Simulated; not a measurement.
**The lithium atom (doublet): density functionals in def2-TZVP**

What do functionals of several rungs give for the lithium atom (doublet)?

The runs use an electronic-structure code, Gaussian basis; def2-TZVP, all electrons in the functionals, frozen cores in the correlation of double hybrids and RPA.

The runs, in order: SPW92, PBE, BLYP, revPBE, r2SCAN, B97M-V, PBE0, B3LYP, r2SCANh, r2SCAN0, BHLYP, CAM-B3LYP, wB97X-V, wB97M-V, HSE06, B2PLYP, PBE-QIDH, RPA-PBE.

6 further runs of the same task are left out: 6 set aside as unsound or not needed.

## 1. The atom

A free atom, in its lowest state of this spin that the program finds.

1 atom, charge 0, spin multiplicity 2.

No dispersion term is added; B97M-V, wB97X-V, wB97M-V hold VV10 nonlocal correlation. B3LYP takes the VWN-RPA correlation. HSE06 is the plane-wave form.

## 2. SPW92 (unrestricted)

Input file in.yaml:

```yaml
crystal:
  periodic: [false, false, false]
  atoms:
    - {symbol: Li, position_ang: [0.000000, 0.000000, 0.000000]}
basis:
  gaussian: {orbitals: def2-TZVP}
magnetization: {spin_polarized: true, initial_magnetization: 1}
hamiltonian: {xc: {name: SPW92}}
```

On the command line:

```console
$ dft run in.yaml --threads 1 --pin off --events-out ev --progress --plain --max-ram 2393MiB
```

What it wrote:

```text
Functional definition: SPW92
  name "SPW92"
  cite "Dirac, Proc. Camb. Phil. Soc. 26, 376 (1930) doi:10.1017/S0305004100016108"
  cite "Slater, Phys. Rev. 81, 385 (1951) doi:10.1103/PhysRev.81.385"
  cite "Perdew & Wang, Phys. Rev. B 45, 13244 (1992) doi:10.1103/PhysRevB.45.13244"
  exchange = slater_x
  correlation = pw_c
122 factors; their error is unknown
mean field evaluation 1: about -199.8154 eV, gradient 1.1e0 eV
mean field evaluation 2: about -199.8169 eV, gradient 2.3e-1 eV
mean field evaluation 4: about -199.8167 eV, gradient 7.3e-3 eV
mean field evaluation 8: about -199.8167 eV, gradient 7.8e-6 eV
mean field -199.81672963 eV, -7.3431293734 hartree, gradient 7.8e-6 eV, S^2 0.750002; 0 other end points of the search recorded, 0 dependent functions left out
reference -199.81675518 eV, -7.3431303122 hartree; 2, 1 occupied and 12, 13 virtual orbitals, 122 factors
Total energy: -199.81675518 eV, -7.3431303122 hartree
```

It took 0.24 s on 1 thread of AMD EPYC 7R43, shared host.

From the report: ⟨S²⟩ of the determinant 0.750 (pure doublet: 0.75).

## 3. PBE (unrestricted)

in.yaml, as its differences from that of step 2:

```diff
@@ -7,2 +7,3 @@
 magnetization: {spin_polarized: true, initial_magnetization: 1}
-hamiltonian: {xc: {name: SPW92}}
+hamiltonian: {xc: {name: PBE}}
+output: {orbitals: {seedname: orbitals}}
```

Launched as before.

What it wrote:

```text
Functional definition: PBE
  name "PBE"
  cite "Perdew, Burke & Ernzerhof, Phys. Rev. Lett. 77, 3865 (1996) doi:10.1103/PhysRevLett.77.3865"
  parent pbe
  parameter kappa = 0.804
  parameter beta = 0.06672455060314922
  exchange = pbe_x(kappa = kappa, mu = beta*pi^2/3)
  correlation = pbe_c(beta = beta)
122 factors; their error is unknown
mean field evaluation 1: about -203.0487 eV, gradient 3.5e-1 eV
mean field evaluation 2: about -203.0494 eV, gradient 4.5e-2 eV
mean field evaluation 4: about -203.0491 eV, gradient 8.2e-3 eV
mean field evaluation 8: about -203.0491 eV, gradient 1.2e-5 eV
mean field -203.04913839 eV, -7.4619182042 hartree, gradient 1.2e-5 eV, S^2 0.750000; 0 other end points of the search recorded, 0 dependent functions left out
reference -203.04917156 eV, -7.4619194230 hartree; 2, 1 occupied and 12, 13 virtual orbitals, 122 factors
Total energy: -203.04917156 eV, -7.4619194230 hartree
```

It took 0.42 s on 1 thread of AMD EPYC 7R43, shared host.

From the report: ⟨S²⟩ of the determinant 0.750 (pure doublet: 0.75).

## 4. BLYP (unrestricted)

in.yaml, as its differences from that of step 3:

```diff
@@ -7,3 +7,2 @@
 magnetization: {spin_polarized: true, initial_magnetization: 1}
-hamiltonian: {xc: {name: PBE}}
-output: {orbitals: {seedname: orbitals}}
+hamiltonian: {xc: {name: BLYP}}
```

The command is unchanged.

What it wrote:

```text
Functional definition: BLYP
  name "BLYP"
  cite "Becke, Phys. Rev. A 38, 3098 (1988) doi:10.1103/PhysRevA.38.3098"
  cite "Lee, Yang & Parr, Phys. Rev. B 37, 785 (1988) doi:10.1103/PhysRevB.37.785"
  parameter beta = 0.0042
  parameter a = 0.04918
  parameter b = 0.132
  parameter c = 0.2533
  parameter d = 0.349
  exchange = b88_x(beta = beta)
  correlation = lyp_c(a = a, b = b, c = c, d = d)
122 factors; their error is unknown
mean field evaluation 1: about -203.6074 eV, gradient 2.6e-1 eV
mean field evaluation 2: about -203.6077 eV, gradient 2.0e-2 eV
mean field evaluation 4: about -203.6074 eV, gradient 5.9e-3 eV
mean field evaluation 8: about -203.6074 eV, gradient 1.1e-5 eV
mean field -203.60737179 eV, -7.4824329033 hartree, gradient 1.1e-5 eV, S^2 0.750005; 0 other end points of the search recorded, 0 dependent functions left out
reference -203.60760204 eV, -7.4824413646 hartree; 2, 1 occupied and 12, 13 virtual orbitals, 122 factors
Total energy: -203.60760204 eV, -7.4824413646 hartree
```

It took 0.39 s on 1 thread of AMD EPYC 7R43, shared host.

From the report: ⟨S²⟩ of the determinant 0.750 (pure doublet: 0.75).

## 5. revPBE (unrestricted)

in.yaml, as its differences from that of step 4:

```diff
@@ -7,2 +7,2 @@
 magnetization: {spin_polarized: true, initial_magnetization: 1}
-hamiltonian: {xc: {name: BLYP}}
+hamiltonian: {xc: {name: revPBE}}
```

The command is unchanged.

What it wrote:

```text
Functional definition: revPBE
  name "revPBE"
  cite "Zhang & Yang, Phys. Rev. Lett. 80, 890 (1998) doi:10.1103/PhysRevLett.80.890"
  cite "Perdew, Burke & Ernzerhof, Phys. Rev. Lett. 77, 3865 (1996) doi:10.1103/PhysRevLett.77.3865"
  parameter kappa = 1.245
  parameter beta = 0.06672455060314922
  exchange = pbe_x(kappa = kappa, mu = beta*pi^2/3)
  correlation = pbe_c(beta = beta)
122 factors; their error is unknown
mean field evaluation 1: about -203.7204 eV, gradient 3.1e-1 eV
mean field evaluation 2: about -203.7216 eV, gradient 3.8e-2 eV
mean field evaluation 4: about -203.7214 eV, gradient 6.4e-3 eV
mean field evaluation 8: about -203.7214 eV, gradient 1.9e-5 eV
mean field -203.72140411 eV, -7.4866235138 hartree, gradient 1.9e-5 eV, S^2 0.750001; 0 other end points of the search recorded, 0 dependent functions left out
reference -203.72144532 eV, -7.4866250283 hartree; 2, 1 occupied and 12, 13 virtual orbitals, 122 factors
Total energy: -203.72144532 eV, -7.4866250283 hartree
```

Wall time 0.42 s (1 thread of AMD EPYC 7R43, shared host).

From the report: ⟨S²⟩ of the determinant 0.750 (pure doublet: 0.75).

## 6. r2SCAN (unrestricted)

in.yaml, as its differences from that of step 5:

```diff
@@ -7,2 +7,2 @@
 magnetization: {spin_polarized: true, initial_magnetization: 1}
-hamiltonian: {xc: {name: revPBE}}
+hamiltonian: {xc: {name: r2SCAN}}
```

Launched as before.

What it wrote:

```text
Functional definition: r2SCAN
  name "r2SCAN"
  cite "Furness, Kaplan, Ning, Perdew & Sun, J. Phys. Chem. Lett. 11, 8208 (2020) doi:10.1021/acs.jpclett.0c02405"
  cite "Furness, Kaplan, Ning, Perdew & Sun, J. Phys. Chem. Lett. 11, 9248 (2020) doi:10.1021/acs.jpclett.0c03077"
  parent r2scan
  parameter k0 = 0.174
  parameter k1 = 0.065
  parameter a1 = 4.9479
  exchange = r2scan_x(k0 = k0, k1 = k1, a1 = a1)
  correlation = r2scan_c
122 factors; their error is unknown
mean field evaluation 1: about -203.5273 eV, gradient 3.3e-1 eV
mean field evaluation 2: about -203.5295 eV, gradient 5.6e-2 eV
mean field evaluation 4: about -203.5284 eV, gradient 5.9e-3 eV
mean field evaluation 8: about -203.5284 eV, gradient 7.4e-6 eV
mean field -203.52836827 eV, -7.4795295774 hartree, gradient 5.7e-6 eV, S^2 0.750025; 0 other end points of the search recorded, 0 dependent functions left out
reference -203.52839169 eV, -7.4795304380 hartree; 2, 1 occupied and 12, 13 virtual orbitals, 122 factors
Total energy: -203.52839169 eV, -7.4795304380 hartree
```

Run time: 0.7 s. Hardware: 1 thread of AMD EPYC 7R43, shared host.

From the report: ⟨S²⟩ of the determinant 0.750 (pure doublet: 0.75).

## 7. B97M-V (unrestricted)

in.yaml, as its differences from that of step 6:

```diff
@@ -7,2 +7,2 @@
 magnetization: {spin_polarized: true, initial_magnetization: 1}
-hamiltonian: {xc: {name: r2SCAN}}
+hamiltonian: {xc: {name: B97M-V}}
```

The command is unchanged.

What it wrote:

```text
Functional definition: B97M-V
  name "B97M-V"
  cite "Mardirossian & Head-Gordon, J. Chem. Phys. 142, 074111 (2015) doi:10.1063/1.4907719"
  cite "Becke, J. Chem. Phys. 107, 8554 (1997) doi:10.1063/1.475007"
  cite "Vydrov & Van Voorhis, J. Chem. Phys. 133, 244103 (2010) doi:10.1063/1.3521275"
  # Of w^i u^j: cxij and so on, Table III.
  parameter cx00 = 1.000
  parameter cx01 = 1.308
  parameter cx02 = 1.901
  parameter cx10 = 0.416
  parameter cx11 = 3.070
  parameter css00 = 1.000
  parameter css02 = -1.855
  parameter css10 = -5.668
  parameter css32 = -20.497
  parameter css42 = -20.364
  parameter cos00 = 1.000
  parameter cos01 = 1.573
  parameter cos03 = -6.298
  parameter cos10 = 2.535
  parameter cos32 = -6.427
  parameter b = 6.0
  parameter c = 0.01
  gx(w, u) = cx00 + cx01*u + cx02*u^2 + (cx10 + cx11*u)*w
  gss(w, u) = css00 + css02*u^2 + css10*w + (css32*w^3 + css42*w^4)*u^2
  gos(w, u) = cos00 + cos01*u + cos03*u^3 + cos10*w + cos32*w^3*u^2
  exchange = spin_sum(e_x_unif_s*gx(b97_w, b97_u_x))
  correlation = spin_sum(e_c_pw_mod_same_spin*gss(b97_w, b97_u_same))
      + integral(e_c_pw_mod_opposite_spin*gos(b97_w_opposite, b97_u_opposite)) + vv10(b, c)
122 factors; their error is unknown
mean field evaluation 1: about -203.7959 eV, gradient 3.2e0 eV
mean field evaluation 2: about -204.2671 eV, gradient 1.3e0 eV
mean field evaluation 4: about -204.2834 eV, gradient 2.0e-1 eV
mean field evaluation 8: about -204.2847 eV, gradient 1.2e-3 eV
mean field evaluation 16: about -202.3108 eV, gradient 1.3e0 eV
mean field -204.28467286 eV, -7.5073232586 hartree, gradient 4.9e-5 eV, S^2 0.750101; 0 other end points of the search recorded, 0 dependent functions left out
reference -204.28472037 eV, -7.5073250046 hartree; 2, 1 occupied and 12, 13 virtual orbitals, 122 factors
Total energy: -204.28472037 eV, -7.5073250046 hartree
```

Wall time 1 s (1 thread of AMD EPYC 7R43, shared host).

From the report: ⟨S²⟩ of the determinant 0.750 (pure doublet: 0.75).

## 8. PBE0 (unrestricted)

in.yaml, as its differences from that of step 7:

```diff
@@ -7,2 +7,3 @@
 magnetization: {spin_polarized: true, initial_magnetization: 1}
-hamiltonian: {xc: {name: B97M-V}}
+hamiltonian: {xc: {name: PBE0}}
+output: {orbitals: {seedname: orbitals}}
```

Same command.

What it wrote:

```text
Functional definition: PBE0
  name "PBE0"
  cite "Adamo & Barone, J. Chem. Phys. 110, 6158 (1999) doi:10.1063/1.478522"
  cite "Perdew, Burke & Ernzerhof, Phys. Rev. Lett. 77, 3865 (1996) doi:10.1103/PhysRevLett.77.3865"
  parent pbe
  parameter a = 0.25
  parameter kappa = 0.804
  parameter beta = 0.06672455060314922
  exchange = (1 - a)*pbe_x(kappa = kappa, mu = beta*pi^2/3) + a*exact_x
  correlation = pbe_c(beta = beta)
122 factors; their error is unknown
mean field evaluation 1: about -203.1822 eV, gradient 4.2e-1 eV
mean field evaluation 2: about -203.1887 eV, gradient 9.6e-2 eV
mean field evaluation 4: about -203.1888 eV, gradient 8.1e-3 eV
mean field evaluation 8: about -203.1888 eV, gradient 3.2e-6 eV
mean field -203.18877926 eV, -7.4670499116 hartree, gradient 3.4e-6 eV, S^2 0.750001; 0 other end points of the search recorded, 0 dependent functions left out
reference -203.18880415 eV, -7.4670508263 hartree; 2, 1 occupied and 12, 13 virtual orbitals, 122 factors
Total energy: -203.18880415 eV, -7.4670508263 hartree
```

Wall time 0.39 s (1 thread of AMD EPYC 7R43, shared host).

From the report: ⟨S²⟩ of the determinant 0.750 (pure doublet: 0.75).

## 9. B3LYP (unrestricted)

in.yaml, as its differences from that of step 8:

```diff
@@ -7,3 +7,2 @@
 magnetization: {spin_polarized: true, initial_magnetization: 1}
-hamiltonian: {xc: {name: PBE0}}
-output: {orbitals: {seedname: orbitals}}
+hamiltonian: {xc: {name: B3LYP}}
```

The command is unchanged.

What it wrote:

```text
Functional definition: B3LYP
  name "B3LYP"
  cite "Stephens, Devlin, Chabalowski & Frisch, J. Phys. Chem. 98, 11623 (1994) doi:10.1021/j100096a001"
  cite "Becke, Phys. Rev. A 38, 3098 (1988) doi:10.1103/PhysRevA.38.3098"
  cite "Lee, Yang & Parr, Phys. Rev. B 37, 785 (1988) doi:10.1103/PhysRevB.37.785"
  cite "Vosko, Wilk & Nusair, Can. J. Phys. 58, 1200 (1980) doi:10.1139/p80-159"
  parameter a0 = 0.2
  parameter ax = 0.72
  parameter ac = 0.81
  exchange = (1 - a0 - ax)*slater_x + ax*b88_x + a0*exact_x
  correlation = (1 - ac)*vwn_rpa_c + ac*lyp_c
122 factors; their error is unknown
mean field evaluation 1: about -203.8862 eV, gradient 3.5e-1 eV
mean field evaluation 2: about -203.8894 eV, gradient 6.3e-2 eV
mean field evaluation 4: about -203.8892 eV, gradient 4.8e-3 eV
mean field evaluation 8: about -203.8892 eV, gradient 3.0e-5 eV
mean field -203.88924384 eV, -7.4927915100 hartree, gradient 3.0e-5 eV, S^2 0.750009; 0 other end points of the search recorded, 0 dependent functions left out
reference -203.88941626 eV, -7.4927978462 hartree; 2, 1 occupied and 12, 13 virtual orbitals, 122 factors
Total energy: -203.88941626 eV, -7.4927978462 hartree
```

It took 0.3 s on 1 thread of AMD EPYC 7R43, shared host.

From the report: ⟨S²⟩ of the determinant 0.750 (pure doublet: 0.75).

## 10. r2SCANh (unrestricted)

in.yaml, as its differences from that of step 9:

```diff
@@ -7,2 +7,2 @@
 magnetization: {spin_polarized: true, initial_magnetization: 1}
-hamiltonian: {xc: {name: B3LYP}}
+hamiltonian: {xc: {name: r2SCANh}}
```

The command is unchanged.

What it wrote:

```text
Functional definition: r2SCANh
  name "r2SCANh"
  cite "Bursch, Neugebauer, Ehlert & Grimme, J. Chem. Phys. 156, 134105 (2022) doi:10.1063/5.0086040"
  cite "Furness, Kaplan, Ning, Perdew & Sun, J. Phys. Chem. Lett. 11, 8208 (2020) doi:10.1021/acs.jpclett.0c02405"
  cite "Furness, Kaplan, Ning, Perdew & Sun, J. Phys. Chem. Lett. 11, 9248 (2020) doi:10.1021/acs.jpclett.0c03077"
  parent r2scan
  parameter a = 0.1
  parameter k0 = 0.174
  parameter k1 = 0.065
  parameter a1 = 4.9479
  exchange = (1 - a)*r2scan_x(k0 = k0, k1 = k1, a1 = a1) + a*exact_x
  correlation = r2scan_c
122 factors; their error is unknown
mean field evaluation 1: about -203.5209 eV, gradient 3.8e-1 eV
mean field evaluation 2: about -203.5247 eV, gradient 7.7e-2 eV
mean field evaluation 4: about -203.5237 eV, gradient 8.4e-3 eV
mean field evaluation 8: about -203.5237 eV, gradient 4.0e-4 eV
mean field -203.52370307 eV, -7.4793581346 hartree, gradient 9.1e-6 eV, S^2 0.750025; 0 other end points of the search recorded, 0 dependent functions left out
reference -203.52372414 eV, -7.4793589089 hartree; 2, 1 occupied and 12, 13 virtual orbitals, 122 factors
Total energy: -203.52372414 eV, -7.4793589089 hartree
```

Wall time 0.94 s (1 thread of AMD EPYC 7R43, shared host).

From the report: ⟨S²⟩ of the determinant 0.750 (pure doublet: 0.75).

## 11. r2SCAN0 (unrestricted)

in.yaml, as its differences from that of step 10:

```diff
@@ -7,2 +7,2 @@
 magnetization: {spin_polarized: true, initial_magnetization: 1}
-hamiltonian: {xc: {name: r2SCANh}}
+hamiltonian: {xc: {name: r2SCAN0}}
```

Launched as before.

What it wrote:

```text
Functional definition: r2SCAN0
  name "r2SCAN0"
  cite "Bursch, Neugebauer, Ehlert & Grimme, J. Chem. Phys. 156, 134105 (2022) doi:10.1063/5.0086040"
  cite "Furness, Kaplan, Ning, Perdew & Sun, J. Phys. Chem. Lett. 11, 8208 (2020) doi:10.1021/acs.jpclett.0c02405"
  cite "Furness, Kaplan, Ning, Perdew & Sun, J. Phys. Chem. Lett. 11, 9248 (2020) doi:10.1021/acs.jpclett.0c03077"
  parent r2scan
  parameter a = 0.25
  parameter k0 = 0.174
  parameter k1 = 0.065
  parameter a1 = 4.9479
  exchange = (1 - a)*r2scan_x(k0 = k0, k1 = k1, a1 = a1) + a*exact_x
  correlation = r2scan_c
122 factors; their error is unknown
mean field evaluation 1: about -203.5114 eV, gradient 4.4e-1 eV
mean field evaluation 2: about -203.5180 eV, gradient 1.1e-1 eV
mean field evaluation 4: about -203.5173 eV, gradient 3.0e-2 eV
mean field evaluation 8: about -203.5173 eV, gradient 1.0e-5 eV
mean field -203.51733512 eV, -7.4791241168 hartree, gradient 1.1e-5 eV, S^2 0.750024; 0 other end points of the search recorded, 0 dependent functions left out
reference -203.51735268 eV, -7.4791247619 hartree; 2, 1 occupied and 12, 13 virtual orbitals, 122 factors
Total energy: -203.51735268 eV, -7.4791247619 hartree
```

Wall time 0.97 s (1 thread of AMD EPYC 7R43, shared host).

From the report: ⟨S²⟩ of the determinant 0.750 (pure doublet: 0.75).

## 12. BHLYP (unrestricted)

in.yaml, as its differences from that of step 11:

```diff
@@ -7,2 +7,2 @@
 magnetization: {spin_polarized: true, initial_magnetization: 1}
-hamiltonian: {xc: {name: r2SCAN0}}
+hamiltonian: {xc: {name: BHLYP}}
```

Same command.

What it wrote:

```text
Functional definition: BHLYP
  name "BHLYP"
  cite "Becke, J. Chem. Phys. 98, 1372 (1993) doi:10.1063/1.464304"
  cite "Becke, Phys. Rev. A 38, 3098 (1988) doi:10.1103/PhysRevA.38.3098"
  cite "Lee, Yang & Parr, Phys. Rev. B 37, 785 (1988) doi:10.1103/PhysRevB.37.785"
  parameter a = 0.5
  exchange = (1 - a)*b88_x + a*exact_x
  correlation = lyp_c
122 factors; their error is unknown
mean field evaluation 1: about -203.6333 eV, gradient 5.6e-1 eV
mean field evaluation 2: about -203.6443 eV, gradient 1.7e-1 eV
mean field evaluation 4: about -203.6453 eV, gradient 8.9e-3 eV
mean field evaluation 8: about -203.6453 eV, gradient 2.5e-5 eV
mean field -203.64527315 eV, -7.4838257526 hartree, gradient 2.5e-5 eV, S^2 0.750024; 0 other end points of the search recorded, 0 dependent functions left out
reference -203.64538929 eV, -7.4838300206 hartree; 2, 1 occupied and 12, 13 virtual orbitals, 122 factors
Total energy: -203.64538929 eV, -7.4838300206 hartree
```

It took 0.36 s on 1 thread of AMD EPYC 7R43, shared host.

From the report: ⟨S²⟩ of the determinant 0.750 (pure doublet: 0.75).

## 13. CAM-B3LYP (unrestricted)

in.yaml, as its differences from that of step 12:

```diff
@@ -7,2 +7,2 @@
 magnetization: {spin_polarized: true, initial_magnetization: 1}
-hamiltonian: {xc: {name: BHLYP}}
+hamiltonian: {xc: {name: CAM-B3LYP}}
```

Launched as before.

What it wrote:

```text
Functional definition: CAM-B3LYP
  name "CAM-B3LYP"
  cite "Yanai, Tew & Handy, Chem. Phys. Lett. 393, 51 (2004) doi:10.1016/j.cplett.2004.06.011"
  cite "Iikura, Tsuneda, Yanai & Hirao, J. Chem. Phys. 115, 3540 (2001) doi:10.1063/1.1383587"
  cite "Becke, Phys. Rev. A 38, 3098 (1988) doi:10.1103/PhysRevA.38.3098"
  cite "Lee, Yang & Parr, Phys. Rev. B 37, 785 (1988) doi:10.1103/PhysRevB.37.785"
  cite "Vosko, Wilk & Nusair, Can. J. Phys. 58, 1200 (1980) doi:10.1139/p80-159"
  parameter alpha = 0.19
  parameter beta = 0.46
  parameter omega = 0.33/bohr
  parameter ac = 0.81
  # Exact exchange under (alpha + beta erf(omega r))/r, Becke's under what is left of 1/r.
  exchange = (1 - alpha - beta)*b88_x + beta*b88_x_sr(omega) + alpha*exact_x + beta*exact_x_lr(omega)
  correlation = (1 - ac)*vwn5_c + ac*lyp_c
122 factors; their error is unknown
23 factors; integrals over basis functions are off by at most 2.6e-4 eV
mean field evaluation 1: about -203.2871 eV, gradient 6.6e-1 eV
mean field evaluation 2: about -203.3022 eV, gradient 2.2e-1 eV
mean field evaluation 4: about -203.3045 eV, gradient 2.8e-2 eV
mean field evaluation 8: about -203.3043 eV, gradient 8.1e-5 eV
mean field -203.30433774 eV, -7.4712966074 hartree, gradient 8.1e-5 eV, S^2 0.750010; 0 other end points of the search recorded, 0 dependent functions left out
reference -203.30441979 eV, -7.4712996227 hartree; 2, 1 occupied and 12, 13 virtual orbitals, 122 factors
Total energy: -203.30441979 eV, -7.4712996227 hartree
```

Run time: 0.39 s. Hardware: 1 thread of AMD EPYC 7R43, shared host.

From the report: ⟨S²⟩ of the determinant 0.750 (pure doublet: 0.75).

## 14. wB97X-V (unrestricted)

in.yaml, as its differences from that of step 13:

```diff
@@ -7,2 +7,2 @@
 magnetization: {spin_polarized: true, initial_magnetization: 1}
-hamiltonian: {xc: {name: CAM-B3LYP}}
+hamiltonian: {xc: {name: wB97X-V}}
```

Launched as before.

What it wrote:

```text
Functional definition: wB97X-V
  name "wB97X-V"
  cite "Mardirossian & Head-Gordon, Phys. Chem. Chem. Phys. 16, 9904 (2014) doi:10.1039/C3CP54374A"
  cite "Becke, J. Chem. Phys. 107, 8554 (1997) doi:10.1063/1.475007"
  cite "Vydrov & Van Voorhis, J. Chem. Phys. 133, 244103 (2010) doi:10.1063/1.3521275"
  parameter omega = 0.3/bohr
  parameter cx = 0.167
  parameter cx1 = 0.603
  parameter cx2 = 1.194
  parameter css0 = 0.556
  parameter css1 = -0.257
  parameter cos0 = 1.219
  parameter cos1 = -1.850
  parameter b = 6.0
  parameter c = 0.01
  exchange = spin_sum(e_x_unif_sr(omega)*poly(b97_u_x, 1 - cx, cx1, cx2)) + cx*exact_x_sr(omega) + exact_x_lr(omega)
  correlation = spin_sum(e_c_pw_same_spin*poly(b97_u_same, css0, css1))
      + integral(e_c_pw_opposite_spin*poly(b97_u_opposite, cos0, cos1)) + vv10(b, c)
122 factors; their error is unknown
23 factors; integrals over basis functions are off by at most 1.1e-4 eV
mean field evaluation 1: about -203.4888 eV, gradient 7.4e-1 eV
mean field evaluation 2: about -203.5081 eV, gradient 3.3e-1 eV
mean field evaluation 4: about -203.5137 eV, gradient 4.7e-2 eV
mean field evaluation 8: about -203.5136 eV, gradient 2.3e-4 eV
mean field -203.51357139 eV, -7.4789858023 hartree, gradient 1.2e-5 eV, S^2 0.750005; 0 other end points of the search recorded, 0 dependent functions left out
reference -203.51357361 eV, -7.4789858839 hartree; 2, 1 occupied and 12, 13 virtual orbitals, 122 factors
Total energy: -203.51357361 eV, -7.4789858839 hartree
```

Wall time 1.5 s (1 thread of AMD EPYC 7R43, shared host).

From the report: ⟨S²⟩ of the determinant 0.750 (pure doublet: 0.75).

(Part 1 of 2 ends here.)
